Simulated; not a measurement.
We consider rock-salt BaSe, described by r²SCANh (PAW).

Run with plane-wave cutoff 520 eV, 8×8×8 k mesh, Fermi–Dirac smearing 0.01 eV, scalar-relativistic PAW data made under PBE.

Response to compression and expansion:

| V (Å³/atom) | P (GPa) | direct gap at Γ (eV) | smallest gap on the k mesh (eV) |
|---|---|---|---|
| 34.770 | 2.30 | 4.449 | 2.831 |
| 35.276 | 1.61 | 4.376 | 2.856 |
| 35.685 | 1.09 | 4.318 | 2.875 |
| 36.600 | 0.04 | 4.194 | 2.915 |
| 37.515 | -0.88 | 4.076 | 2.950 |
| 38.430 | -1.68 | 3.964 | 2.982 |

The fundamental gap (2.92 eV at the equilibrium volume, on the SCF mesh) lies elsewhere than Γ–Γ.

Measured, for comparison: band gap 3.42 eV (2 K, zero-point motion not removed, indirect Γ–X, single crystal, as cited; as tabulated in Sobolev et al. (2017), doi:10.1007/s10812-017-0427-1).

Spin–orbit coupling is not included.

The program is an electronic-structure code.
